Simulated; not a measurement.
**C2 (SMILES [C]#[C]) at 4 levels**

Aim: a comparison of 4 runs (HF/6-31G, BHLYP/6-31G, r2SCAN0/6-31G, UCCSD(T)/3-21G) of C2. 

The results are computed with an electronic-structure code.

64 further runs of the same task are left out: 24 that didn't finish, 40 set aside as unsound or not needed.

**Experimental background.**

Q: What is the electron affinity?
A: Photoelectron imaging of mass-selected C$_2^-$ at 355 nm gives an adiabatic value of $3.2727 \pm 0.0004$ eV, from a fitted band origin [1]. Zero-point energy raises it by roughly 0.005 eV over the difference between the potential minima, well beyond the error bar.

Q: How far above the ground state is the first excited state?
A: The $a\,^3\Pi_u$ term energy $T_e$ is $718.318 \pm 0.001$ cm$^{-1}$, quoted from flame-emission work and used to calibrate the electron affinity [1].

Q: What is the vibrational frequency?
A: The harmonic constant $\omega_e$ of the ground state, quoted from earlier work, is $1854.5 \pm 0.8$ cm$^{-1}$ [1].

Q: How strong is the bond?
A: A measured dissociation energy of 602 kJ/mol is quoted [1]. Counted from the lowest vibrational level, a dissociation energy is about 11 kJ/mol smaller than the well depth.

Q: Where does C$_2$ absorb in the ultraviolet?
A: In neon ice at 6.5 K, the 0–0 transition from the ground state to the $D\,^1\Sigma_u^+$ state (Mulliken system) appears at 232.2 nm [3]. In solid argon, a band assigned to C$_2$ from earlier literature lies at 238.5 nm [2]. The different hosts probably account for the gap.

Sources

[1] "The dicarbon bonding puzzle viewed with photoelectron imaging" (2019, doi:10.1038/s41467-019-13039-y)
[2] "Laboratory experiments on the low temperature formation of carbonaceous grains in the ISM" (2017, arXiv:1710.08445)
[3] "Separate silicate and carbonaceous solids formed from mixed atomic and molecular species diffusing in neon ice" (2020, arXiv:2002.10728)

This is context; the session makes no direct comparison.

**1. The molecule**

C2 has 2 atoms, charge 0, and is taken as a singlet. As SMILES, `[C]#[C]`. The C2–C1 distance was set to 3.115 Å, away from the relaxed value.

**2. The energy at HF/6-31G (run 1)**

The input, in.yaml:

```yaml
basis:
  gaussian:
    orbitals: 6-31G
crystal:
  periodic: [false, false, false]
  atoms:
    - symbol: C
      position_ang: [0.000000, -0.000000, -1.911940]
    - symbol: C
      position_ang: [-0.000000, 0.000000, 1.203460]
hamiltonian:
  xc: hf
accuracy: high
```

On the command line:

```console
dft run in.yaml --threads 1 --pin off --max-ram 3480MiB --events-out events.jsonl --progress --plain --runs-dir runs
```

Output:

```text
Warning: RAYON_NUM_THREADS=1 ignored (pool sized by the plan → 1); use --threads N
Functional definition: HF
  name "HF"
  exchange = exact_x
  correlation = 0
411 factors; integrals over basis functions are off by at most 3.2e-9 eV
mean field evaluation 1: about -2041.1698 eV, gradient 4.4e0 eV
mean field evaluation 2: about -2041.1690 eV, gradient 4.4e0 eV
mean field evaluation 4: about -2041.2831 eV, gradient 3.6e-1 eV
mean field evaluation 8: about -2041.2838 eV, gradient 5.8e-3 eV
mean field evaluation 16: about -2041.2838 eV, gradient 3.9e-8 eV
mean field evaluation 32: about -2041.1698 eV, gradient 4.4e0 eV
mean field evaluation 64: about -2045.7878 eV, gradient 4.9e-2 eV
mean field evaluation 96: about -2045.6490 eV, gradient 9.1e-2 eV
mean field evaluation 128: about -2045.6469 eV, gradient 2.6e-1 eV
mean field evaluation 160: about -2045.5743 eV, gradient 6.6e-1 eV
mean field evaluation 192: about -2045.7982 eV, gradient 7.9e-1 eV
mean field -2045.81527029 eV, -75.1823244799 hartree, gradient 1.5e-8 eV, S^2 0.000000; 9 other end points of the search recorded, 0 dependent functions left out
reference -2045.81527029 eV, -75.1823244799 hartree; 6, 6 occupied and 12, 12 virtual orbitals, 411 factors
Total energy: -2045.81527029 eV, -75.1823244799 hartree
```

It took 0.22 s on 1 thread of Arm Neoverse V1, shared host.

**3. A single-point energy at BHLYP/6-31G (run 2)**

The input, molecule.yaml:

```yaml
crystal:
  periodic: [false, false, false]
  atoms:
    - {symbol: C, position_ang: [0.000000, -0.000000, -1.911940]}
    - {symbol: C, position_ang: [-0.000000, 0.000000, 1.203460]}
basis:
  gaussian:
    orbitals: 6-31G
hamiltonian:
  xc: {name: BHLYP}
accuracy: high
```

On the command line:

```console
dft run molecule.yaml --threads 1 --pin off --max-ram 3480MiB --events-out events.jsonl --progress --plain --runs-dir runs
```

Output:

```text
Warning: RAYON_NUM_THREADS=1 ignored (pool sized by the plan → 1); use --threads N
Functional definition: BHLYP
  name "BHLYP"
  parameter a = 0.5
  exchange = (1 - a)*b88_x + a*exact_x
  correlation = lyp_c
411 factors; integrals over basis functions are off by at most 3.2e-9 eV
mean field evaluation 1: about -2053.9059 eV, gradient 1.8e0 eV
mean field evaluation 2: about -2053.9262 eV, gradient 3.3e-1 eV
mean field evaluation 4: about -2053.9250 eV, gradient 3.3e-1 eV
mean field evaluation 8: about -2053.9254 eV, gradient 3.7e-3 eV
mean field evaluation 16: about -2053.9254 eV, gradient 4.4e-7 eV
mean field evaluation 32: about -2055.3813 eV, gradient 3.4e-1 eV
mean field evaluation 64: about -2055.3727 eV, gradient 9.3e-2 eV
mean field -2055.38627848 eV, -75.5340525431 hartree, gradient 1.1e-8 eV, S^2 0.000000; 6 other end points of the search recorded, 0 dependent functions left out
reference -2055.38629705 eV, -75.5340532259 hartree; 6, 6 occupied and 12, 12 virtual orbitals, 411 factors
Total energy: -2055.38629705 eV, -75.5340532259 hartree
```

It took 1.4 s on 1 thread of Arm Neoverse V1, shared host.

Run 3 isn't shown in full; the table further down has it.

**4. A single-point energy at UCCSD(T)/3-21G (run 4)**

The input, input.yaml:

```yaml
crystal:
  periodic: [false, false, false]
  atoms:
    - {symbol: C, position_ang: [0.000000, -0.000000, -1.911940]}
    - {symbol: C, position_ang: [-0.000000, 0.000000, 1.203460]}
basis:
  gaussian:
    orbitals: 3-21G.json
magnetization:
  spin_polarized: true
  initial_magnetization: 0
correlation:
  method: ccsd_t
  frozen_orbitals: {C: 1}
accuracy: high
scf:
  omitted_lower_state_checks: [cluster_reference, increment]
```

The basis set 3-21G is read from a file made from the Basis Set Exchange's data (not shown).

On the command line:

```console
dft run input.yaml --threads 1 --pin off --max-ram 3480MiB --events-out events.jsonl --progress --plain --runs-dir runs
```

Output:

```text
Warning: RAYON_NUM_THREADS=1 ignored (pool sized by the plan → 1); use --threads N
[... 28 lines left out ...]
2 core orbitals not correlated: weight in the atoms' cores, before any rotation towards them, 1.000 or more for the frozen orbitals, at most 0.000 for the correlated occupied ones
[... 68 lines left out ...]
Total energy: -2041.86513369 eV, -75.0371596372 hartree
Checks for a lower state left out: cluster_reference, increment
```

Run time: 1.2 s. Hardware: 1 thread of Arm Neoverse V1, shared host.

**5. All runs side by side**

```csv
run,level,frozen core orbitals,energy (Eh),wall time
1,HF/6-31G,–,-75.182324,0.22 s
2,BHLYP/6-31G,–,-75.534053,1.4 s
3,r2SCAN0/6-31G,–,-75.486956,4.5 s
4,UCCSD(T)/3-21G,2,-75.037160,1.2 s
```

**6. Outcome**

```
                                          quantity         value
                               run 4: total energy  -75.03716 Eh
run 4: correlation energy (2 core orbitals frozen)     -73.8 mEh
                             run 4: (T) correction     -0.69 mEh
          run 4: ⟨S²⟩ of the reference determinant         2.002
                              run 4: T1 diagnostic         0.005
```

What this shows: Totals of different functionals can't be ranked against each other. In runs 1, 2, 3 a closed-shell determinant meets a far-stretched bond, which it describes badly. Spin contamination of the reference: run 4 ⟨S²⟩ = 2.00. Where it is this large, the reference is a mixture of spin states, and values that rest on it are in doubt. All runs together took 7.3 s, the longest 4.5 s.
